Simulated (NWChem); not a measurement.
# A workflow on CO (carbon monoxide)

Wanted: a geometry optimisation (KT1 (NWChem form)/MIDI!), then vibrational wavenumbers, then the vertical excitations (TDA-KT1 (NWChem form)/MIDI!) of CO (carbon monoxide). 

The results are computed with NWChem 7.3.0.

**What was measured.**

NIST CCCBDB quotes, for the gas: dipole moment 0.11 D.

How close the calculation comes is told below.

## (1) The system as given

CO has 2 atoms, charge 0, and is taken as a singlet. SMILES: `[C-]#[O+]`. Geometry: relaxed at PBE0-D4/def2-TZVP. The run starts from this shape.

Bond lengths: C1–O2 1.123 Å.

## (2) A structure relaxation at KT1 (NWChem form)/MIDI! (run 1)

Contents of co.nw:

```
start co
memory 2200 mb
charge 0

geometry units atomic noautoz
 C      0.90687957    -0.29309652     0.46714030
 O     -0.90687957     0.29309652    -0.46714030
end

basis spherical bse
 * library "MIDI!"
end

dft
 xc kt1
 grid fine
 mulliken
 noprint "final vectors analysis"
end

driver
 maxiter 50
 xyz co
end

task dft optimize
```

The run is started by

```console
$ nwchem co.nw > co.out
```

What it wrote, shortened:

```text
[...]
 Group name             C4v
[...]
          Wavefunction type:  closed shell.
          No. of atoms     :     2
          No. of electrons :    14
[...]
          Charge           :     0
          Spin multiplicity:     1
[...]
          AO basis - number of functions:    23
[...]
              XC Information
              --------------
                        Slater Exchange Functional  1.000 local
                           KT1 gradient correction  1.000 non-local
            Perdew 1991 LDA Correlation Functional  1.000 local
[...]
 d= 0,ls=0.0,diis     1   -113.8888006996 -1.37D+02  3.87D-02  2.96D-01     0.1
[...]
         Total DFT energy =     -113.931980483019
[...]
  wavefunction    = closed shell
[...]
@    0    -113.93198048  0.0D+00  0.09072  0.05238  0.00000  0.00000      0.2
[...]
         Total DFT energy =     -113.932603924153
[...]
         Total DFT energy =     -113.935171735885
[...]
@    1    -113.93517174 -3.2D-03  0.00311  0.00180  0.02213  0.03833      0.4
[...]
 d= 0,ls=0.0,diis     5   -113.9351762018 -1.70D-08  3.39D-07  4.40D-11     0.4
         Total DFT energy =     -113.935176201752
      One electron energy =     -196.130280896339
           Coulomb energy =       75.391939038581
    Exchange-Corr. energy =      -15.045826061404
 Nuclear repulsion energy =       21.848991717409
[...]
      Total Density - Mulliken Population Analysis
     ---------------------------------------------
    Atom       Charge   Shell Charges
 -----------   ------   -------------------------------------------------------
    1 C    6     5.66   1.99  0.95  0.88  1.10  0.73
    2 O    8     8.34   1.99  1.05  0.88  2.00  2.38  0.05
[...]
         Total DFT energy =   -113.935176201752
[...]
                         DFT ENERGY GRADIENTS
    atom               coordinates                        gradient
                 x          y          z           x          y          z
   1 C       0.000000   0.000000   1.250077    0.000000   0.000000   0.000401
   2 O       0.000000   0.000000  -0.946821    0.000000   0.000000  -0.000401
[...]
@    2    -113.93517620 -4.5D-06  0.00040  0.00023  0.00073  0.00127      0.5
[...]
      Optimization converged
[...]
@    2    -113.93517620 -4.5D-06  0.00040  0.00023  0.00073  0.00127      0.5
[...]
```

Wall time 0.98 s (1 thread of AMD EPYC 9R45 (Zen 5), shared host); peak memory 0.11 GiB.

The path in brief:

```tsv
step	energy from the first frame kept (eV)
0	0.0000
1	-0.0868
2	-0.0870
```

After the run. Bond lengths: C1–O2 1.163 Å.

## (3) Vibrational wavenumbers at KT1 (NWChem form)/MIDI! (run 2)

Contents of co2.nw:

```
restart co
title "CO"
memory stack 880 mb heap 220 mb global 1100 mb
charge 0
dft
 xc kt1
 mult 1
 grid fine
 mulliken
 print low
end
freq
 temp 1 400
end
task dft freq
```

The run is started by

```console
$ nwchem co2.nw > co2.out
```

What it wrote, shortened:

```text
[...]
 d= 0,ls=0.0,diis     1   -113.9351762149 -1.36D+02  7.88D-08  8.14D-13     0.1
 d= 0,ls=0.0,diis     2   -113.9351762149 -8.53D-14  3.17D-08  2.18D-13     0.1
         Total DFT energy =     -113.935176214879
      One electron energy =     -196.130271891591
           Coulomb energy =       75.391928650492
    Exchange-Corr. energy =      -15.045824691190
 Nuclear repulsion energy =       21.848991717409
[...]
      Total Density - Mulliken Population Analysis
     ---------------------------------------------
    Atom       Charge   Shell Charges
 -----------   ------   -------------------------------------------------------
    1 C    6     5.66   1.99  0.95  0.88  1.10  0.73
    2 O    8     8.34   1.99  1.05  0.88  2.00  2.38  0.05
[...]
 Zero-Point correction to Energy  =    2.903 kcal/mol  (  0.004626 au)
 Thermal correction to Energy     =    4.893 kcal/mol  (  0.007798 au)
 Thermal correction to Enthalpy   =    5.688 kcal/mol  (  0.009064 au)
 Total Entropy                    =   49.353 cal/mol-K
   - Translational                =   37.366 cal/mol-K (mol. weight =  27.9949)
   - Rotational                   =   11.976 cal/mol-K (symmetry #  =        1)
   - Vibrational                  =    0.011 cal/mol-K
 Cv (constant volume heat capacity) =    5.037 cal/mol-K
   - Translational                  =    2.979 cal/mol-K
   - Rotational                     =    1.986 cal/mol-K
   - Vibrational                    =    0.071 cal/mol-K
[...]
 Normal Eigenvalue ||           Projected Infra Red Intensities
  Mode   [cm**-1]  || [atomic units] [(debye/angs)**2] [(KM/mol)] [arbitrary]
 ------ ---------- || -------------- ----------------- ---------- -----------
    1       -0.000 ||    0.000000           0.000         0.000       0.000
    2        0.000 ||    0.000377           0.009         0.368       0.559
    3        0.000 ||    0.000377           0.009         0.368       0.559
    4        0.000 ||    0.000283           0.007         0.276       0.419
    5        0.000 ||    0.000283           0.007         0.276       0.419
    6     2031.677 ||    0.039188           0.904        38.203      58.044
 ----------------------------------------------------------------------------
[...]
```

Run time: 1.6 s. Hardware: 1 thread of AMD EPYC 9R45 (Zen 5), shared host; peak memory 0.11 GiB.

## (4) The excited states at TDA-KT1 (NWChem form)/MIDI! (run 3)

Contents of co.nw:

```
start co
memory total 2200 mb
geometry units angstroms noautosym noautoz
  C      0.000000     0.000000     0.661512
  O      0.000000     0.000000    -0.501036
end
basis "ao basis" spherical bse
  * library "MIDI!"
end
dft
  xc kt1
  grid fine
  mulliken
  print low
end
tddft
  cis
  nroots 5
  notriplet
end
task tddft energy
```

The run is started by

```console
$ nwchem co.nw > co.out
```

What it wrote, shortened:

```text
[...]
 d= 0,ls=0.0,diis     1   -113.8825209293 -1.36D+02  4.65D-02  3.55D-01     0.1
[...]
 d= 0,ls=0.0,diis     7   -113.9351762063 -8.84D-08  2.60D-06  1.52D-09     0.2
         Total DFT energy =     -113.935176206343
      One electron energy =     -196.130335195623
           Coulomb energy =       75.391994066131
    Exchange-Corr. energy =      -15.045832238246
 Nuclear repulsion energy =       21.848997161395
[...]
      Total Density - Mulliken Population Analysis
     ---------------------------------------------
    Atom       Charge   Shell Charges
 -----------   ------   -------------------------------------------------------
    1 C    6     5.66   1.99  0.95  0.88  1.10  0.73
    2 O    8     8.34   1.99  1.05  0.88  2.00  2.38  0.05
[...]
         Spin multiplicity :       1
[...]
              XC Information
              --------------
                 Slater Exchange Functional   1.00 local
                    KT1 gradient correction   1.00 non-local
     Perdew 1991 LDA Correlation Functional   1.00 local
[...]
         Wavefunction type : Restricted singlets
          No. of electrons :      14
[...]
  Root   1 singlet a              0.316048515 a.u.                8.6001 eV
[...]
     Dipole Oscillator Strength                    0.0877410894
[...]
     Total Oscillator Strength                     0.0877473314
[...]
  Root   2 singlet a              0.316048515 a.u.                8.6001 eV
[...]
  Root   3 singlet a              0.352502189 a.u.                9.5921 eV
[...]
  Root   4 singlet a              0.358755475 a.u.                9.7622 eV
[...]
     Dipole Oscillator Strength                    0.0000000000
[...]
     Total Oscillator Strength                     0.0000000283
[...]
  Root   5 singlet a              0.358755476 a.u.                9.7622 eV
[...]
     Dipole Oscillator Strength                    0.0000000000
[...]
     Total Oscillator Strength                     0.0000000283
[...]
```

Run time: 1.1 s. Hardware: 1 thread of AMD EPYC 9R45 (Zen 5), shared host; peak memory 0.11 GiB.

The roots found:

```tsv
excited state	energy (eV)	strength	label
1	8.600	0.0877	singlet a
2	8.600	0.0877	singlet a
3	9.592	0.0000	singlet a
4	9.762	0.0000	singlet a
5	9.762	0.0000	singlet a
```

## (5) Results

| quantity | value |
| --- | --- |
| run 1, KT1 (NWChem form)/MIDI!: total energy at the end | -113.93518 Eh |
| run 1, KT1 (NWChem form)/MIDI!: dipole moment | 0.38 D |
| run 1, KT1 (NWChem form)/MIDI!: bond length | 1.163 Å |
| run 2, KT1 (NWChem form)/MIDI!: harmonic wavenumber | 2032 cm⁻¹ |
| run 2, KT1 (NWChem form)/MIDI!: zero-point energy | 12.1 kJ/mol |
| run 2, KT1 (NWChem form)/MIDI!: ideal-gas entropy at 400 K (symmetry number 1 as used) | 49.4 cal/(mol K) |
| run 3, TDA-KT1 (NWChem form)/MIDI!: ground-state or mean-field energy | -113.93518 Eh |
| run 3, TDA-KT1 (NWChem form)/MIDI!: lowest singlet excitation energy | 8.60 eV |

In words: The optimisation (run 1, KT1 (NWChem form)/MIDI!) took 3 steps and changed the energy by -0.087 eV. At KT1 (NWChem form)/MIDI!: Experiment gives 0.11 D for the dipole moment (NIST CCCBDB), so the computed value is 0.27 D (242 %) too high. The one mode is real, so the shape is a minimum at this level. The brightest of the 5 transitions from the ground state lies at 8.60 eV (144 nm, f = 0.175, degenerate roots summed). 
